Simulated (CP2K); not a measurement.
# C2H3F (SMILES C=CF) at wB97X/def2-TZVP

Aim: the energy of C2H3F. 

Program for the calculation: CP2K 2026.2.

1 further run of the same task is left out (set aside as unsound or not needed).

**The experiment to reproduce.**

From NIST CCCBDB, for the gas: dipole moment 1.43 D.

The results are compared with them further down.

## Step 1: Starting point

C2H3F: 6 atoms, total charge 0, spin state singlet. SMILES: `C=CF`. The shape is that of a PBE0-D4/def2-TZVP optimisation.

Bond lengths: C1–C2 1.316 Å, C2–F3 1.336 Å, C1–H4 1.082 Å, C1–H5 1.081 Å, C2–H6 1.084 Å. Angles: C1–C2–F3 122.3°, C1–C2–H6 125.7°, F3–C2–H6 112.0°, C2–C1–H4 121.6°, C2–C1–H5 119.2°, H4–C1–H5 119.2°.

## Step 2: A single-point energy at wB97X/def2-TZVP

The input, gas.inp:

```
&GLOBAL
  PROJECT_NAME gas
  RUN_TYPE ENERGY
  PRINT_LEVEL MEDIUM
&END GLOBAL

&FORCE_EVAL
  METHOD QS
  &DFT
    BASIS_SET_FILE_NAME ./def2_tzvp.basis
    POTENTIAL_FILE_NAME POTENTIAL
    &QS
      METHOD GAPW
      EPS_DEFAULT 1.0E-10
    &END QS
    &MGRID
      CUTOFF 280
      REL_CUTOFF 50
      NGRIDS 4
    &END MGRID
    &POISSON
      PERIODIC NONE
      POISSON_SOLVER MULTIPOLE
    &END POISSON
    &SCF
      SCF_GUESS ATOMIC
      EPS_SCF 1.0E-07
      MAX_SCF 100
      ADDED_MOS 3
      &DIAGONALIZATION
        ALGORITHM STANDARD
      &END DIAGONALIZATION
      &MIXING
        METHOD DIRECT_P_MIXING
        ALPHA 0.4
      &END MIXING
    &END SCF
    &XC
      &XC_FUNCTIONAL
        &HYB_GGA_XC_WB97X
        &END HYB_GGA_XC_WB97X
      &END XC_FUNCTIONAL
      &HF
        FRACTION 1.0
        &SCREENING
          EPS_SCHWARZ 1.0E-10
        &END SCREENING
        &INTERACTION_POTENTIAL
          POTENTIAL_TYPE MIX_CL
          SCALE_COULOMB 0.157706
          SCALE_LONGRANGE 0.842294
          OMEGA 0.3
        &END INTERACTION_POTENTIAL
        &MEMORY
          MAX_MEMORY 1050
        &END MEMORY
      &END HF
    &END XC
    &PRINT
      &MOMENTS
        PERIODIC F
        REFERENCE COM
        MAX_MOMENT 1
      &END MOMENTS
      &MO ON
        ENERGIES T
        OCCUPATION_NUMBERS T
        NDIGITS 6
        &EACH
          QS_SCF 0
        &END EACH
        ADD_LAST NUMERIC
      &END MO
      &LOWDIN ON
      &END LOWDIN
      &HIRSHFELD OFF
      &END HIRSHFELD
      &MO_MOLDEN ON
        NDIGITS 8
      &END MO_MOLDEN
    &END PRINT
  &END DFT
  &SUBSYS
    &CELL
      ABC 9.1 9.2 8.6
      PERIODIC NONE
    &END CELL
    &COORD
      UNIT bohr
      C     -1.0132711     0.1443751    -0.8367707
      C      0.9259658    -0.0308025     0.7116709
      F      1.8258534    -2.2533094     1.5032771
      H     -1.9726851    -1.5180170    -1.5431504
      H     -1.6633369     1.9919603    -1.4167277
      H      1.9768425     1.5446621     1.4942064
    &END COORD
    &TOPOLOGY
      &CENTER_COORDINATES
      &END CENTER_COORDINATES
    &END TOPOLOGY
    &KIND C
      BASIS_SET def2-TZVP
      POTENTIAL ALL
      LEBEDEV_GRID 194
      RADIAL_GRID 100
    &END KIND
    &KIND F
      BASIS_SET def2-TZVP
      POTENTIAL ALL
      LEBEDEV_GRID 194
      RADIAL_GRID 100
    &END KIND
    &KIND H
      BASIS_SET def2-TZVP
      POTENTIAL ALL
      LEBEDEV_GRID 194
      RADIAL_GRID 100
    &END KIND
  &END SUBSYS
&END FORCE_EVAL
```

Started as:

```console
$ OMP_NUM_THREADS=1 cp2k.psmp -i gas.inp -o gas.out
```

The log of the run:

```text
CP2K| version string:                                       CP2K version 2026.2
 CP2K| Input file name                                                   gas.inp

 GLOBAL| Basis set file name                                   ./def2_tzvp.basis
 GLOBAL| Potential file name                                           POTENTIAL
 GLOBAL| Coordinate file name                                      __STD_INPUT__
 GLOBAL| Method name                                                        CP2K
 GLOBAL| Project name                                                        gas
 GLOBAL| Run type                                                         ENERGY
 GLOBAL| FFT library                                                       FFTW3
 GLOBAL| Diagonalization library                                       ScaLAPACK
 GLOBAL| Global print level                                               MEDIUM
 GLOBAL| Total number of message passing processes                             1
 GLOBAL| Number of threads for this process                                    1
 GLOBAL| CPU model name                                                  UNKNOWN

 CELL| Volume [angstrom^3]:                                           719.992000
 CELL| Vector a [angstrom]:       9.100     0.000     0.000   |a| =     9.100000
 CELL| Vector b [angstrom]:       0.000     9.200     0.000   |b| =     9.200000
 CELL| Vector c [angstrom]:       0.000     0.000     8.600   |c| =     8.600000
 CELL| Angle (b,c), alpha [degree]:                                    90.000000
 CELL| Angle (a,c), beta  [degree]:                                    90.000000
 CELL| Angle (a,b), gamma [degree]:                                    90.000000
 CELL| Numerically orthorhombic:                                             YES
 CELL| Periodicity                                                          NONE

 GENERATE|  Preliminary Number of Bonds generated:                             0
 GENERATE|  Achieved consistency in connectivity generation.

 PW_GRID| Information for grid number                                          1
 PW_GRID| Cutoff [a.u.]                                                     37.6
 PW_GRID| spherical cutoff:                                                   NO
 PW_GRID|   Bounds   1              0      49                Points:          50
 PW_GRID|   Bounds   2              0      49                Points:          50
 PW_GRID|   Bounds   3              0      49                Points:          50
 PW_GRID| Volume element (a.u.^3)  0.3887E-01     Volume (a.u.^3)      4858.7469
 PW_GRID| Grid span                                                    HALFSPACE

 DFT| Spin restricted Kohn-Sham (RKS) calculation                            RKS
 DFT| Multiplicity                                                             1
 DFT| Number of spin states                                                    1
 DFT| Charge                                                                   0
 DFT| Self-interaction correction (SIC)                                       NO
 DFT| Cutoffs: density                                              1.000000E-10
 DFT|          gradient                                             1.000000E-10
 DFT|          tau                                                  1.000000E-10
 DFT|          cutoff_smoothing_range                               0.000000E+00
 DFT| XC density smoothing                                                  NONE
 DFT| XC derivatives                                                          PW

 FUNCTIONAL| HYB_GGA_XC_WB97X:
 FUNCTIONAL| {scale=1.000, spin-unpolarized}

[... 219 lines left out ...]
  Step     Update method      Time    Convergence         Total energy    Change
[... 1 line left out ...]
  Decoupling Energy:                                               0.0000073616
[... 2 lines left out ...]
  Decoupling Energy:                                               0.0000365781
[... 1 line left out ...]
  Decoupling Energy:                                               0.0000645994
[... 1 line left out ...]
  Decoupling Energy:                                               0.0000822051
[... 1 line left out ...]
  Decoupling Energy:                                               0.0000918480
[... 1 line left out ...]
  Decoupling Energy:                                               0.0001017745
[... 1 line left out ...]
  Decoupling Energy:                                               0.0001027631
[... 1 line left out ...]
  Decoupling Energy:                                               0.0001045845
[... 1 line left out ...]
  Decoupling Energy:                                               0.0001041768
[... 1 line left out ...]
  Decoupling Energy:                                               0.0001043623
[... 1 line left out ...]
  Decoupling Energy:                                               0.0001043434
[... 1 line left out ...]
  Decoupling Energy:                                               0.0001043659
[... 1 line left out ...]
  Decoupling Energy:                                               0.0001043631
[... 1 line left out ...]
  Decoupling Energy:                                               0.0001043637
[... 1 line left out ...]
  Decoupling Energy:                                               0.0001043637
[... 2 lines left out ...]
  *** SCF run converged in    15 steps ***

  Electronic density on regular grids:        -17.4578382454        6.5421617546
  Core density on regular grids:               24.0000000000        0.0000000000
  Hard and soft densities (Lebedev):          -44.9121079178      -38.3699462132
  Total Rho_soft + Rho1_hard - Rho1_soft      -23.9999999500
  Total charge density (r-space):               0.0000000500
  Total Rho_soft + Rho0_soft (g-space):        -0.0000000088

  Overlap energy of the core charge distribution:               0.00000984800407
  Self energy of the core charge distribution:               -167.02030479950878
  Core Hamiltonian energy:                                    -17.78013847941908
  Hartree energy:                                              46.59135968443372
  Exchange-correlation energy:                                 -4.99182231357441
  Hartree-Fock Exchange energy:                                -6.57768249293122

  GAPW| Exc from hard and soft atomic rho1:                   -10.80328176276880
  GAPW| local Eh = 1 center integrals:                        -17.27217625297725

  Total energy:                                              -177.85403656874172

 MO| EIGENVALUES AND OCCUPATION NUMBERS
 MO|
 MO|  Index      Eigenvalue [a.u.]        Eigenvalue [eV]             Occupation
 MO|      1             -24.750826            -673.504226               2.000000
 MO|      2             -10.343711            -281.466678               2.000000
 MO|      3             -10.256994            -279.107008               2.000000
[... 11 lines of this table left out ...]
 MO|     15               0.170586               4.641882               0.000000
 MO| Sum:                                                              24.000000
 MO| E(Fermi):           -0.373251 a.u.        -10.156669 eV
 MO| Band gap:            0.466580 a.u.         12.696290 eV

 !-----------------------------------------------------------------------------!
                     Mulliken Population Analysis

 #  Atom  Element  Kind  Atomic population                           Net charge
       1     C        1          6.317083                             -0.317083
       2     C        1          5.892574                              0.107426
       3     F        2          9.198349                             -0.198349
       4     H        3          0.853646                              0.146354
       5     H        3          0.861856                              0.138144
       6     H        3          0.876492                              0.123508
 # Total charge                             24.000000                 -0.000000

 !-----------------------------------------------------------------------------!

 LOWDIN POPULATION ANALYSIS

 #  Atom  Element  Kind  Atomic population                           Net charge
       1     C        1          6.236407                             -0.236407
       2     C        1          6.313717                             -0.313717
       3     F        2          8.836499                              0.163501
       4     H        3          0.870345                              0.129655
       5     H        3          0.867307                              0.132693
       6     H        3          0.875724                              0.124276
 # Total charge                             24.000000                 -0.000000

 ELECTRIC/MAGNETIC MOMENTS
  Reference Point [Bohr]              9.29045914      7.96747515      8.70131954
  Charges
    Electronic=    -24.00000000    Core=    24.00000000    Total=     0.00000000
  Dipoles are based on the traditional operator.
  Dipole moment [Debye]
    X= -0.3995954E+00 Y=  0.1261548E+01 Z= -0.3610529E+00  Total=      1.3716916

 ENERGY| Total FORCE_EVAL ( QS ) energy [hartree]           -177.854036568741719

 MEMORY| Estimated peak process memory [MiB]                                 576

 -------------------------------------------------------------------------------
 ----                             MULTIGRID INFO                            ----
 -------------------------------------------------------------------------------
 count for grid        1:           7820          cutoff [a.u.]          140.00
 count for grid        2:           1523          cutoff [a.u.]           46.67
 count for grid        3:            454          cutoff [a.u.]           15.56
 count for grid        4:             78          cutoff [a.u.]            5.19
 total gridlevel count  :           9875

 -------------------------------------------------------------------------------
 -                                                                             -
 -                                T I M I N G                                  -
 -                                                                             -
 -------------------------------------------------------------------------------
 SUBROUTINE                       CALLS  ASD         SELF TIME        TOTAL TIME
                                MAXIMUM       AVERAGE  MAXIMUM  AVERAGE  MAXIMUM
 CP2K                                 1  1.0    0.011    0.011   19.477   19.477
 qs_energies                          1  2.0    0.000    0.000   19.238   19.238
 scf_env_do_scf                       1  3.0    0.000    0.000   19.123   19.123
 scf_env_do_scf_inner_loop           15  4.0    0.001    0.001   19.123   19.123
 qs_ks_update_qs_env                 15  5.0    0.000    0.000   18.102   18.102
 rebuild_ks_matrix                   15  6.0    0.000    0.000   18.102   18.102
 qs_ks_build_kohn_sham_matrix        15  7.0    0.002    0.002   18.101   18.101
 hfx_ks_matrix                       15  8.0    0.000    0.000    8.505    8.505
 integrate_four_center               15  9.0    0.002    0.002    8.504    8.504
 integrate_four_center_main          15 10.0    0.001    0.001    6.735    6.735
 integrate_four_center_bin           15 11.0    6.734    6.734    6.734    6.734
 qs_vxc_create                       15  8.0    0.000    0.000    4.634    4.634
 xc_vxc_pw_create                    15  9.0    0.054    0.054    4.634    4.634
 fft_wrap_pw1pw2                    275 10.3    0.003    0.003    3.419    3.419
 fft_wrap_pw1pw2_140                182 11.7    0.032    0.032    3.319    3.319
 -------------------------------------------------------------------------------

 -------------------------------------------------------------------------------
```

Wall time 20 s (1 thread of Arm Neoverse V2, shared host); peak memory 0.56 GiB.

## Step 3: Summary of results

At wB97X/def2-TZVP:

| quantity | value |
| --- | --- |
| total energy | -177.85404 Eh |
| dipole moment | 1.37 D |
| HOMO energy | -10.16 eV |
| LUMO energy | 2.54 eV |
| HOMO–LUMO gap | 12.70 eV |

**Reading.** The measured dipole moment is 1.43 D (NIST CCCBDB); the computed value is 0.06 D (4 %) too low.
